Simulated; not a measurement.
# AlN2+ (triplet): from Hartree-Fock to the top rungs, def2-QZVPP

Aim: climb from Hartree-Fock through coupled cluster for AlN2+ (triplet) at one geometry and basis, and see what each rung misses.

The runs use an electronic-structure code, Gaussian basis; def2-QZVPP, core rule «outside noble gas», up to 7 orbitals frozen.

Plan: UHF; ROHF; CCSD(T) on UHF.

## (1) What is computed

The geometry is a PBE0/def2-TZVP stationary point (not a proven minimum) of the parent state, kept for this charge and spin.

3 atoms, charge 1, spin multiplicity 3.

Atoms are counted from 1 here; the program's logs count them from 0.

Bond lengths: Al1–N2 1.785 Å, N2–N3 1.137 Å. Angles: Al1–N2–N3 180.0°.

In the tables R marks a restricted open-shell determinant and U an unrestricted one; energies count from the table's Hartree-Fock row.

## (2) UHF

Input file in.yaml:

```yaml
crystal:
  periodic: [false, false, false]
  atoms:
    - {symbol: Al, position_ang: [0.000000, 0.000000, 1.569200]}
    - {symbol: N, position_ang: [0.000000, 0.000000, -0.216000]}
    - {symbol: N, position_ang: [0.000000, 0.000000, -1.353200]}
basis:
  gaussian: {orbitals: "def2-QZVPP.json"}
total_charge: 1
magnetization: {spin_polarized: true, initial_magnetization: 2}
hamiltonian: {xc: hf}
output: {orbitals: {seedname: orbitals}}
```

Launch:

```console
$ dft run in.yaml --threads 1 --pin off --events-out ev --progress --plain --max-ram 2393MiB
```

What it wrote:

```text
Functional definition: HF
  name "HF"
  cite "Fock, Z. Phys. 61, 126 (1930) doi:10.1007/BF01340294"
  parent pbe
  exchange = exact_x
  correlation = 0
884 factors; their error is unknown
mean field evaluation 1: about -9516.4242 eV, gradient 5.1e1 eV
mean field evaluation 2: about -9427.6322 eV, gradient 1.2e2 eV
mean field evaluation 4: about -9538.4781 eV, gradient 7.6e0 eV
mean field evaluation 8: about -9539.1144 eV, gradient 7.3e-1 eV
mean field evaluation 16: about -9539.1724 eV, gradient 1.6e-1 eV
mean field evaluation 32: about -9533.9484 eV, gradient 8.3e0 eV
mean field evaluation 64: about -9539.0273 eV, gradient 1.2e0 eV
mean field evaluation 96: about -9539.0409 eV, gradient 2.9e0 eV
mean field evaluation 128: about -9539.2016 eV, gradient 4.6e-1 eV
mean field evaluation 160: about -9533.4459 eV, gradient 5.0e0 eV
mean field -9539.23206531 eV, -350.5603124764 hartree, gradient 2.5e-5 eV, S^2 2.143607; 2 other end points of the search recorded, 0 dependent functions left out
reference -9539.23206531 eV, -350.5603124764 hartree; 14, 12 occupied and 170, 172 virtual orbitals, 884 factors
Total energy: -9539.23206531 eV, -350.5603124764 hartree
```

Wall time 16 s (1 thread of Intel Xeon 6975P-C, shared host); peak memory 0.42 GiB.

From the report: ⟨S²⟩ of the determinant 2.144 (pure triplet: 2.00).

## (3) ROHF

in.yaml, as its differences from that of step 2:

```diff
@@ -9,3 +9,3 @@
 total_charge: 1
-magnetization: {spin_polarized: true, initial_magnetization: 2}
+magnetization: {spin_polarized: false, initial_magnetization: 2}
 hamiltonian: {xc: hf}
```

Launched as before.

What it wrote:

```text
Functional definition: HF
  name "HF"
  cite "Fock, Z. Phys. 61, 126 (1930) doi:10.1007/BF01340294"
  parent pbe
  exchange = exact_x
  correlation = 0
884 factors; their error is unknown
mean field evaluation 1: about -9516.9427 eV, gradient 6.7e1 eV
mean field evaluation 2: about -9452.4998 eV, gradient 1.5e2 eV
mean field evaluation 4: about -9538.1792 eV, gradient 1.5e1 eV
mean field evaluation 8: about -9538.9334 eV, gradient 3.1e-1 eV
mean field evaluation 16: about -9517.0078 eV, gradient 6.7e1 eV
mean field evaluation 32: about -9538.5521 eV, gradient 1.1e1 eV
mean field evaluation 64: about -9538.8331 eV, gradient 5.4e0 eV
mean field evaluation 96: about -9533.9027 eV, gradient 2.7e0 eV
mean field evaluation 128: about -9530.2492 eV, gradient 1.3e1 eV
mean field -9538.99126596 eV, -350.5514632636 hartree, gradient 2.8e-5 eV, S^2 2.000000; 3 other end points of the search recorded, 0 dependent functions left out
reference -9538.99126596 eV, -350.5514632636 hartree; 14, 12 occupied and 170, 172 virtual orbitals, 884 factors
Total energy: -9538.99126596 eV, -350.5514632636 hartree
```

Wall time 9 s (1 thread of Intel Xeon 6975P-C, shared host); peak memory 0.34 GiB.

## (4) CCSD(T) on UHF

in.yaml, as its differences from that of step 3:

```diff
@@ -9,4 +9,3 @@
 total_charge: 1
-magnetization: {spin_polarized: false, initial_magnetization: 2}
-hamiltonian: {xc: hf}
-output: {orbitals: {seedname: orbitals}}
+magnetization: {spin_polarized: true, initial_magnetization: 2}
+correlation: {method: ccsd_t, electrons: outside_noble_gas}
```

Launch:

```console
$ dft run in.yaml --threads 4 --pin off --events-out ev --progress --plain --max-ram 9574MiB
```

What it wrote (excerpt; [...] marks lines left out):

```text
Functional definition: HF
  name "HF"
  cite "Fock, Z. Phys. 61, 126 (1930) doi:10.1007/BF01340294"
  parent pbe
[...]
1132 factors; integrals over basis functions are off by at most 9.4e-4 eV
[...]
mean field -9539.23231350 eV, -350.5603215973 hartree, gradient 4.3e-6 eV, S^2 2.143606; 13 other end points of the search recorded, 0 dependent functions left out
determinant -9539.23231350 eV, -350.5603215973 hartree, with singles and doubles -9550.71325279 eV, -350.9822383339 hartree
determinant -9535.88446652 eV, -350.4372904901 hartree, with singles and doubles -9547.75099210 eV, -350.8733772616 hartree
determinant -9535.16800741 eV, -350.4109611035 hartree, with singles and doubles -9545.85514006 eV, -350.8037059841 hartree
determinant -9534.53583887 eV, -350.3877293380 hartree, with singles and doubles -9546.18974355 eV, -350.8160024356 hartree
7 core orbitals not correlated: weight in the atoms' cores, before any rotation towards them, 1.000 or more for the frozen orbitals, at most 0.000 for the correlated occupied ones
reference -9539.23231350 eV, -350.5603215973 hartree; 7, 5 occupied and 170, 172 virtual orbitals, 1132 factors
second order -10.99321865 eV of doubles, -0.00000000 eV of singles
cycle   1  -11.29346876 eV  change    -1.1e0 eV  update   2.5e-2
[...]
cycle  12  -11.35494919 eV  change    1.0e-5 eV  update   3.5e-6
perturbative correction -0.61975157 eV, -0.0227754501 hartree
Total energy: -9551.20701426 eV, -351.0003837334 hartree
```

Run time: 30 s. Hardware: 4 threads of Intel Xeon 6975P-C, shared host; peak memory 2.1 GiB.

From the report: ⟨S²⟩ of the determinant 2.144 (pure triplet: 2.00); correlation -11.9747 eV; T1 0.041; largest double amplitude 0.06.

## (5) All levels against the top one

No level here is safe as a reference; UCCSD(T) serves as a yardstick only. 

| method | energy from the lowest ROHF (kcal/mol) | from UCCSD(T) (kcal/mol) | time |
| --- | --- | --- | --- |
| ROHF | 0.00 | +281.70 |  |
| UHF | -5.56 | +276.14 |  |
| UMP2 | -259.07 | +22.63 |  |
| UCCSD | -267.41 | +14.29 |  |
| UCCSD(T) | -281.70 | 0 | 30 s |

## (6) Summary of results

| quantity | value |
| --- | --- |
| UCCSD(T) from the ROHF energy | -12.2157 eV |
| UMP2 from UCCSD(T) | +22.63 kcal/mol |

Warnings: spin contamination.
